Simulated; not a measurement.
Problem. SiC (4H polytype, P6_3mc) is relaxed with DFT-r²SCAN with PAW potentials. What lattice parameters of the conventional cell result?

Solution. a = 3.078 Å, c = 10.076 Å.

Problem. Give the free coordinates with the occupied sites.

Solution. In one choice of origin and axes:

| atom | site | symmetry | x | y | z |
|---|---|---|---|---|---|
| Si | 2a | 3m. | 0.0000 | 0.0000 | 0.0003 |
| Si | 2b | 3m. | 0.3333 | 0.6667 | 0.2502 |
| C | 2a | 3m. | 0.0000 | 0.0000 | 0.3129 |
| C | 2b | 3m. | 0.3333 | 0.6667 | 0.0622 |

Problem. Is it a metal or does it have a gap at this level?

Solution. A gap of 2.60 eV, indirect.

Measured, for comparison: gap (eV) 3.26 [temperature not stated; as given in Daiki Deguchi, Kazunori Sato, Hiori Kino et al., Japanese Journal of Applied Physics (2016), arXiv:1512.06930] against 2.60. The calculation is for a static lattice.

The r²SCAN relaxation kept the symmetry of its start.

Potentials: the later of the program's two PAW sets.
